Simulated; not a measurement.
# BS+ (triplet): correlated methods under varied settings at distance B1–S2 = 1.873 Å

What do other methods and options give for BS+ (triplet) at this geometry, and how long do they take?

Program: an electronic-structure code, Gaussian basis. Level of theory: the settings change from run to run. These are calculated values, not measurements.

13 further runs of the same task are left out: 1 for a mislabelled method, 10 that didn't finish, 2 set aside as unsound or not needed.

### 1 What is computed

The geometry derives from a PBE0/def2-TZVP stationary point (not a proven minimum). One bond is set to the value named and the two fragments are kept rigid.

2 atoms, charge 1, spin multiplicity 3.

Atoms are counted from 1 here; the program's logs count them from 0.

Bond lengths: B1–S2 1.873 Å.

Coordinates:

```xyz
2
BS
B     0.0000    0.0000    0.0000
S     0.0000    0.0000    1.8730
```

### 2 CASSCF(4,3)/6-31G*

File in.yaml:

```yaml
crystal:
  periodic: [false, false, false]
  atoms:
    - {symbol: B, position_ang: [0.000000, 0.000000, 0.000000]}
    - {symbol: S, position_ang: [0.000000, 0.000000, 1.873000]}
basis:
  gaussian: {orbitals: "6-31G*"}
total_charge: 1
magnetization: {spin_polarized: false, initial_magnetization: 2}
correlation: {active_space: {window: {electrons: 4, orbitals: 3}}}
output: {forces: true}
```

The run is started by

```bash
> dft run in.yaml --threads 1 --pin off --events-out ev --progress --plain --max-ram 2393MiB
```

The program printed:

```text
Functional definition: HF
  name "HF"
  cite "Fock, Z. Phys. 61, 126 (1930) doi:10.1007/BF01340294"
  parent pbe
  exchange = exact_x
  correlation = 0
309 factors; integrals over basis functions are off by at most 5.0e-4 eV
mean field evaluation 1: about -11474.9996 eV, gradient 1.6e1 eV
mean field evaluation 2: about -11475.0350 eV, gradient 1.6e1 eV
mean field evaluation 4: about -11476.7244 eV, gradient 2.7e0 eV
mean field evaluation 8: about -11476.9239 eV, gradient 1.9e-1 eV
mean field evaluation 16: about -11472.0906 eV, gradient 2.5e1 eV
mean field evaluation 32: about -11475.4265 eV, gradient 7.4e-1 eV
mean field evaluation 64: about -11475.4171 eV, gradient 8.1e-6 eV
mean field -11476.92443078 eV, -421.7691934925 hartree, gradient 7.8e-6 eV, S^2 2.000000; 6 other end points of the search recorded, 0 dependent functions left out
reference -11476.92443078 eV, -421.7691934925 hartree; 11, 9 occupied and 23, 25 virtual orbitals, 309 factors
state -11476.92443078 eV, -421.7691934925 hartree
the calculation of the forces begins
Total energy: -11476.92443078 eV, -421.7691934925 hartree
Atom 0 at     0.000000     0.000000     0.000000 Å, force     0.000000     0.000000     3.426384 eV/Å
Atom 1 at     0.000000     0.000000     1.873000 Å, force    -0.000000    -0.000000    -3.426384 eV/Å
Dipole moment:    -0.000000    -0.000000    -0.834899 e Å
```

Wall time 0.93 s (1 thread of Arm Neoverse V1, shared host).

From the report: 9 determinants; active occupations 2.00, 1.00, 1.00. With so small a space the active step adds no correlation: the energy is the mean field's.

### 3 MP2 on ROHF/6-31++G**

File in.yaml:

```yaml
crystal:
  periodic: [false, false, false]
  atoms:
    - {symbol: B, position_ang: [0.000000, 0.000000, 0.000000]}
    - {symbol: S, position_ang: [0.000000, 0.000000, 1.873000]}
basis:
  gaussian: {orbitals: "6-31++G**"}
total_charge: 1
magnetization: {spin_polarized: false, initial_magnetization: 2}
correlation: {method: mp2, electrons: outside_noble_gas}
accuracy: high
scf: {lower_state_search: off}
output: {forces: true}
```

Same command.

The program printed (excerpt; [...] marks lines left out):

```text
Functional definition: HF
  name "HF"
  cite "Fock, Z. Phys. 61, 126 (1930) doi:10.1007/BF01340294"
  parent pbe
[...]
698 factors; integrals over basis functions are off by at most 3.3e-9 eV
[...]
mean field -11476.94280963 eV, -421.7698689025 hartree, gradient 1.7e-8 eV, S^2 2.000000; 0 other end points of the search recorded, 0 dependent functions left out
6 core orbitals not correlated: weight in the atoms' cores, before any rotation towards them, 1.000 or more for the frozen orbitals, at most 0.000 for the correlated occupied ones
reference -11476.94280963 eV, -421.7698689025 hartree; 5, 3 occupied and 31, 33 virtual orbitals, 698 factors
second order -3.75574909 eV of doubles, -0.08100721 eV of singles
[...]
Total energy: -11480.77956593 eV, -421.9108670961 hartree
Atom 0 at     0.000000     0.000000     0.000000 Å, force    -0.000000     0.000000     3.505896 eV/Å
Atom 1 at     0.000000     0.000000     1.873000 Å, force     0.000000    -0.000000    -3.505896 eV/Å
Dipole moment:    -0.000000     0.000000    -0.630122 e Å
Checks for a lower state left out: starts, cluster_reference, orbital_swaps, neighbouring_geometries, increment
```

It took 0.93 s on 1 thread of Arm Neoverse V1, shared host.

### 4 MP2 on ROHF/def2-mTZVP

in.yaml: that of step 3 with these lines changed.

```diff
@@ -6,3 +6,3 @@
 basis:
-  gaussian: {orbitals: "6-31++G**"}
+  gaussian: {orbitals: def2-mTZVP}
 total_charge: 1
@@ -10,4 +10,2 @@
 correlation: {method: mp2, electrons: outside_noble_gas}
-accuracy: high
-scf: {lower_state_search: off}
 output: {forces: true}
```

Launched as before.

The program printed (excerpt; [...] marks lines left out):

```text
Functional definition: HF
  name "HF"
  cite "Fock, Z. Phys. 61, 126 (1930) doi:10.1007/BF01340294"
  parent pbe
[...]
367 factors; integrals over basis functions are off by at most 1.1e-3 eV
[...]
mean field -11477.63722116 eV, -421.7953880558 hartree, gradient 3.9e-6 eV, S^2 2.000000; 5 other end points of the search recorded, 0 dependent functions left out
[...]
6 core orbitals not correlated: weight in the atoms' cores, before any rotation towards them, 1.000 or more for the frozen orbitals, at most 0.000 for the correlated occupied ones
reference -11477.63722116 eV, -421.7953880558 hartree; 5, 3 occupied and 30, 32 virtual orbitals, 367 factors
second order -3.92810647 eV of doubles, -0.08441739 eV of singles
[...]
Total energy: -11481.64974503 eV, -421.9428455881 hartree
Atom 0 at     0.000000     0.000000     0.000000 Å, force    -0.000000    -0.000000     3.467437 eV/Å
Atom 1 at     0.000000     0.000000     1.873000 Å, force     0.000000     0.000000    -3.467437 eV/Å
Dipole moment:     0.000000     0.000000    -0.633428 e Å
```

Wall time 0.93 s (1 thread of Arm Neoverse V1, shared host).

### 5 MRCISD+Q(8,7)/def2-SVP

File in.yaml:

```yaml
crystal:
  periodic: [false, false, false]
  atoms:
    - {symbol: B, position_ang: [0.000000, 0.000000, 0.000000]}
    - {symbol: S, position_ang: [0.000000, 0.000000, 1.873000]}
basis:
  gaussian: {orbitals: def2-SVP}
total_charge: 1
magnetization: {spin_polarized: false, initial_magnetization: 2}
correlation: {method: fic_mrcisd_q, electrons: outside_noble_gas, active_space: {window: {electrons: 8, orbitals: 7}}}
```

Same command.

The program printed (excerpt; [...] marks lines left out):

```text
Functional definition: HF
  name "HF"
  cite "Fock, Z. Phys. 61, 126 (1930) doi:10.1007/BF01340294"
  parent pbe
[...]
306 factors; integrals over basis functions are off by at most 8.4e-4 eV
[...]
mean field -11473.42224590 eV, -421.6404905718 hartree, gradient 8.7e-6 eV, S^2 2.000000; 6 other end points of the search recorded, 0 dependent functions left out
reference -11473.42224590 eV, -421.6404905718 hartree; 11, 9 occupied and 21, 23 virtual orbitals, 306 factors
state -11474.77331224 eV, -421.6901413442 hartree
contracted CI cycle   1: correlation 0.00000000 eV, 0.0000000000 hartree, residual 1.38e1 eV
contracted CI cycle   2: correlation -3.17897613 eV, -0.1168252181 hartree, residual 2.75e0 eV
contracted CI cycle   3: correlation -3.32111059 eV, -0.1220485631 hartree, residual 7.06e-1 eV
contracted CI cycle   4: correlation -3.33507486 eV, -0.1225617404 hartree, residual 3.05e-1 eV
contracted CI cycle   5: correlation -3.33727133 eV, -0.1226424593 hartree, residual 1.04e-1 eV
contracted CI cycle   6: correlation -3.33748229 eV, -0.1226502117 hartree, residual 3.06e-2 eV
contracted CI cycle   7: correlation -3.33750224 eV, -0.1226509453 hartree, residual 9.85e-3 eV
contracted CI cycle   8: correlation -3.33750446 eV, -0.1226510265 hartree, residual 3.38e-3 eV
contracted CI cycle   9: correlation -3.33750471 eV, -0.1226510358 hartree, residual 1.05e-3 eV
contracted CI cycle  10: correlation -3.33750473 eV, -0.1226510368 hartree, residual 3.70e-4 eV
state -11474.77331224 eV, -421.6901413442 hartree; corrected -11478.35297981 eV, -421.8216917009 hartree
Total energy: -11478.35297981 eV, -421.8216917009 hartree
```

It took 5.5 s on 1 thread of Arm Neoverse V1, shared host.

From the report: 304 determinants; active occupations 2.00, 1.96, 1.94, 1.00, 1.00, 0.07, 0.04.

### 6 MRCISD+Q(4,7)/6-31G*

File in.yaml:

```yaml
crystal:
  periodic: [false, false, false]
  atoms:
    - {symbol: B, position_ang: [0.000000, 0.000000, 0.000000]}
    - {symbol: S, position_ang: [0.000000, 0.000000, 1.873000]}
basis:
  gaussian: {orbitals: "6-31G*"}
total_charge: 1
magnetization: {spin_polarized: false, initial_magnetization: 2}
hamiltonian: {pseudopotentials: {relativity: scalar}}
correlation: {method: fic_mrcisd_q, electrons: outside_noble_gas, active_space: {window: {electrons: 4, orbitals: 7}}}
accuracy: high
```

Launched as before.

The program printed (excerpt; [...] marks lines left out):

```text
Functional definition: HF
  name "HF"
  cite "Fock, Z. Phys. 61, 126 (1930) doi:10.1007/BF01340294"
  parent pbe
[...]
576 factors; integrals over basis functions are off by at most 3.9e-9 eV
[...]
mean field -11503.34469081 eV, -422.7401201401 hartree, gradient 1.6e-8 eV, S^2 2.000000; 6 other end points of the search recorded, 0 dependent functions left out
reference -11503.34469081 eV, -422.7401201401 hartree; 11, 9 occupied and 23, 25 virtual orbitals, 576 factors
state -11504.37045255 eV, -422.7778161888 hartree
contracted CI cycle   1: correlation 0.00000000 eV, 0.0000000000 hartree, residual 1.42e1 eV
contracted CI cycle   2: correlation -3.31923962 eV, -0.1219798061 hartree, residual 2.86e0 eV
contracted CI cycle   3: correlation -3.47259211 eV, -0.1276154063 hartree, residual 9.81e-1 eV
[...]
contracted CI cycle  10: correlation -3.50062691 eV, -0.1286456663 hartree, residual 2.70e-3 eV
contracted CI cycle  11: correlation -3.50062706 eV, -0.1286456715 hartree, residual 8.63e-4 eV
contracted CI cycle  12: correlation -3.50062707 eV, -0.1286456720 hartree, residual 2.92e-4 eV
contracted CI cycle  13: correlation -3.50062707 eV, -0.1286456721 hartree, residual 1.00e-4 eV
contracted CI cycle  14: correlation -3.50062707 eV, -0.1286456721 hartree, residual 3.04e-5 eV
contracted CI cycle  15: correlation -3.50062707 eV, -0.1286456721 hartree, residual 1.05e-5 eV
contracted CI cycle  16: correlation -3.50062707 eV, -0.1286456721 hartree, residual 4.30e-6 eV
contracted CI cycle  17: correlation -3.50062707 eV, -0.1286456721 hartree, residual 1.58e-6 eV
contracted CI cycle  18: correlation -3.50062707 eV, -0.1286456721 hartree, residual 5.13e-7 eV
state -11504.37045255 eV, -422.7778161888 hartree; corrected -11508.17448668 eV, -422.9176118648 hartree
Total energy: -11508.17448668 eV, -422.9176118648 hartree
Relativity: scalar
```

It took 4.9 s on 1 thread of Arm Neoverse V1, shared host.

From the report: 128 determinants; active occupations 1.94, 0.99, 0.99, 0.03, 0.03, 0.02, 0.00.

### 7 NEVPT2(6,4)/6-31G*

File in.yaml:

```yaml
crystal:
  periodic: [false, false, false]
  atoms:
    - {symbol: B, position_ang: [0.000000, 0.000000, 0.000000]}
    - {symbol: S, position_ang: [0.000000, 0.000000, 1.873000]}
basis:
  gaussian: {orbitals: "6-31G*"}
total_charge: 1
magnetization: {spin_polarized: false, initial_magnetization: 2}
correlation: {method: sc_nevpt2, electrons: outside_noble_gas, active_space: {window: {electrons: 6, orbitals: 4}}}
```

Same command.

The program printed (excerpt; [...] marks lines left out):

```text
Functional definition: HF
  name "HF"
  cite "Fock, Z. Phys. 61, 126 (1930) doi:10.1007/BF01340294"
  parent pbe
[...]
309 factors; integrals over basis functions are off by at most 5.0e-4 eV
[...]
mean field -11476.92443078 eV, -421.7691934925 hartree, gradient 7.8e-6 eV, S^2 2.000000; 6 other end points of the search recorded, 0 dependent functions left out
reference -11476.92443078 eV, -421.7691934925 hartree; 11, 9 occupied and 23, 25 virtual orbitals, 309 factors
state -11476.92443078 eV, -421.7691934925 hartree
state -11476.92443078 eV, -421.7691934925 hartree; corrected -11480.39409502 eV, -421.8967013014 hartree
WARN: 2 active orbitals are nearly empty or full. The corrections depend on them more than the energy does, and are more stable in an active space without them
Total energy: -11480.39409502 eV, -421.8967013014 hartree
```

Run time: 0.6 s. Hardware: 1 thread of Arm Neoverse V1, shared host.

From the report: 4 determinants; active occupations 2.00, 2.00, 1.00, 1.00. The report marks this result as in doubt.

### 8 CCSD on UHF/def2-mTZVP

File in.yaml:

```yaml
crystal:
  periodic: [false, false, false]
  atoms:
    - {symbol: B, position_ang: [0.000000, 0.000000, 0.000000]}
    - {symbol: S, position_ang: [0.000000, 0.000000, 1.873000]}
basis:
  gaussian: {orbitals: def2-mTZVP}
total_charge: 1
magnetization: {spin_polarized: true, initial_magnetization: 2}
correlation: {method: ccsd, electrons: outside_noble_gas}
accuracy: high
```

Launched as before.

The program printed (excerpt; [...] marks lines left out):

```text
Functional definition: HF
  name "HF"
  cite "Fock, Z. Phys. 61, 126 (1930) doi:10.1007/BF01340294"
  parent pbe
[...]
685 factors; integrals over basis functions are off by at most 3.8e-9 eV
[...]
mean field -11477.78334071 eV, -421.8007578501 hartree, gradient 1.1e-8 eV, S^2 2.016851; 10 other end points of the search recorded, 0 dependent functions left out
determinant -11477.78334071 eV, -421.8007578501 hartree, with singles and doubles -11482.38155755 eV, -421.9697392023 hartree
determinant -11476.38847244 eV, -421.7494973865 hartree, with singles and doubles -11481.20368248 eV, -421.9264530919 hartree
determinant -11475.19680296 eV, -421.7057043409 hartree, with singles and doubles -11478.80531244 eV, -421.8383146183 hartree
6 core orbitals not correlated: weight in the atoms' cores, before any rotation towards them, 1.000 or more for the frozen orbitals, at most 0.000 for the correlated occupied ones
reference -11477.78334071 eV, -421.8007578501 hartree; 5, 3 occupied and 30, 32 virtual orbitals, 685 factors
second order -3.85246543 eV of doubles, -0.00000000 eV of singles
cycle   1  -4.58941349 eV  change   -1.4e-1 eV  update   2.1e-2
[...]
cycle  26  -4.61664390 eV  change  -2.1e-10 eV  update  2.2e-10
Total energy: -11482.39998461 eV, -421.9704163840 hartree
```

Run time: 4.3 s. Hardware: 1 thread of Arm Neoverse V1, shared host.

From the report: ⟨S²⟩ of the determinant 2.017 (pure triplet: 2.00); correlation -4.6166 eV; T1 0.038; largest double amplitude 0.07.

### 9 BCCD(T)/def2-mTZVP

in.yaml: that of step 8 with these lines changed.

```diff
@@ -9,3 +9,3 @@
 magnetization: {spin_polarized: true, initial_magnetization: 2}
-correlation: {method: ccsd, electrons: outside_noble_gas}
-accuracy: high
+hamiltonian: {xc: {name: r2SCAN}}
+correlation: {method: bccd_t, electrons: outside_noble_gas}
```

The command is unchanged.

The program printed (excerpt; [...] marks lines left out):

```text
Functional definition: r2SCAN
  name "r2SCAN"
  cite "Furness, Kaplan, Ning, Perdew & Sun, J. Phys. Chem. Lett. 11, 8208 (2020) doi:10.1021/acs.jpclett.0c02405"
  cite "Furness, Kaplan, Ning, Perdew & Sun, J. Phys. Chem. Lett. 11, 9248 (2020) doi:10.1021/acs.jpclett.0c03077"
  parent r2scan
[...]
367 factors; integrals over basis functions are off by at most 1.1e-3 eV
[...]
mean field -11497.30934114 eV, -422.5183251308 hartree, gradient 9.2e-6 eV, S^2 2.010181; 2 other end points of the search recorded, 0 dependent functions left out
6 core orbitals not correlated: weight in the atoms' cores, before any rotation towards them, 1.000 or more for the frozen orbitals, at most 0.000 for the correlated occupied ones
reference -11477.39321173 eV, -421.7864208745 hartree; 5, 3 occupied and 30, 32 virtual orbitals, 367 factors
second order -4.33102371 eV of doubles, -0.22052468 eV of singles
cycle   1  -4.59264869 eV  change   -5.2e-2 eV  update   1.1e-1
[...]
cycle  14  -4.90273453 eV  change    7.3e-6 eV  update   5.6e-6
perturbative correction -0.27423737 eV, -0.0100780374 hartree
Total energy: -11482.57018362 eV, -421.9766710825 hartree
```

Wall time 4 s (1 thread of Arm Neoverse V1, shared host).

From the report: ⟨S²⟩ of the determinant 2.010 (pure triplet: 2.00); correlation -5.1770 eV; largest double amplitude 0.07.

### 10 CCSD on UHF/cc-pVTZ

File in.yaml:

```yaml
crystal:
  periodic: [false, false, false]
  atoms:
    - {symbol: B, position_ang: [0.000000, 0.000000, 0.000000]}
    - {symbol: S, position_ang: [0.000000, 0.000000, 1.873000]}
basis:
  gaussian: {orbitals: cc-pVTZ}
total_charge: 1
magnetization: {spin_polarized: true, initial_magnetization: 2}
correlation: {method: ccsd, electrons: outside_noble_gas}
output: {forces: true}
```

The command is unchanged.

The program printed (excerpt; [...] marks lines left out):

```text
Functional definition: HF
  name "HF"
  cite "Fock, Z. Phys. 61, 126 (1930) doi:10.1007/BF01340294"
  parent pbe
[...]
377 factors; integrals over basis functions are off by at most 1.4e-3 eV
[...]
mean field -11478.24590970 eV, -421.8177569468 hartree, gradient 1.1e-6 eV, S^2 2.020002; 9 other end points of the search recorded, 0 dependent functions left out
determinant -11478.24590970 eV, -421.8177569468 hartree, with singles and doubles -11483.90459561 eV, -422.0257098187 hartree
determinant -11476.73894649 eV, -421.7623770704 hartree, with singles and doubles -11482.51501823 eV, -421.9746437919 hartree
determinant -11475.65651347 eV, -421.7225983908 hartree, with singles and doubles -11480.19572902 eV, -421.8894114854 hartree
6 core orbitals not correlated: weight in the atoms' cores, before any rotation towards them, 1.000 or more for the frozen orbitals, at most 0.000 for the correlated occupied ones
reference -11478.24590970 eV, -421.8177569468 hartree; 5, 3 occupied and 53, 55 virtual orbitals, 377 factors
second order -4.83289798 eV of doubles, -0.00000000 eV of singles
cycle   1  -5.60869700 eV  change   -2.3e-1 eV  update   2.0e-2
[...]
cycle  14  -5.63060405 eV  change    6.6e-8 eV  update   5.8e-7
[...]
Total energy: -11483.87651374 eV, -422.0246778290 hartree
Atom 0 at     0.000000     0.000000     0.000000 Å, force    -0.000000    -0.000000     2.775780 eV/Å
Atom 1 at     0.000000     0.000000     1.873000 Å, force    -0.000000    -0.000000    -2.775780 eV/Å
Dipole moment:    -0.000000    -0.000000    -0.619038 e Å
```

Wall time 9 s (1 thread of Arm Neoverse V1, shared host).

From the report: ⟨S²⟩ of the determinant 2.020 (pure triplet: 2.00); correlation -5.6306 eV; T1 0.033; largest double amplitude 0.07.

### 11 The runs in one table

Where basis and cores are those of an earlier UCCSDT(Q)/cc-pVTZ run (-11484.2897 eV), and the state is the same kind, the miss against it is given. † marks a result that the program doubts.

```
                                  level         correlated  functions  energy (eV)  from UCCSDT(Q) (meV)    time
                     CASSCF(4,3)/6-31G*                            34  -11476.9244                        0.93 s
                  MP2 on ROHF/6-31++G**  outside noble gas         42  -11480.7796                        0.93 s
                 MP2 on ROHF/def2-mTZVP  outside noble gas         41  -11481.6497                        0.93 s
                 MRCISD+Q(8,7)/def2-SVP  outside noble gas         32  -11478.3530                         5.5 s
  MRCISD+Q(4,7)/6-31G* (relativity set)  outside noble gas         34  -11508.1745                         4.9 s
                   NEVPT2(6,4)/6-31G* †  outside noble gas         34  -11480.3941                         0.6 s
                 CCSD on UHF/def2-mTZVP  outside noble gas         41  -11482.4000                         4.3 s
BCCD(T)/def2-mTZVP (on r2SCAN orbitals)  outside noble gas         41  -11482.5702                           4 s
                    CCSD on UHF/cc-pVTZ  outside noble gas         64  -11483.8765                 413.2     9 s
```

### 12 What came out

| quantity | value |
| --- | --- |
| runs | 9 |
| quickest | NEVPT2(6,4)/6-31G* †, 0.6 s |
| slowest | CCSD on UHF/cc-pVTZ, 9 s |

In words: Total energies in different bases, with other cores or another treatment of relativity can't be set against each other. CCSD on UHF/cc-pVTZ took 15 times as long as NEVPT2(6,4)/6-31G* †; the jobs differ in more than the method.
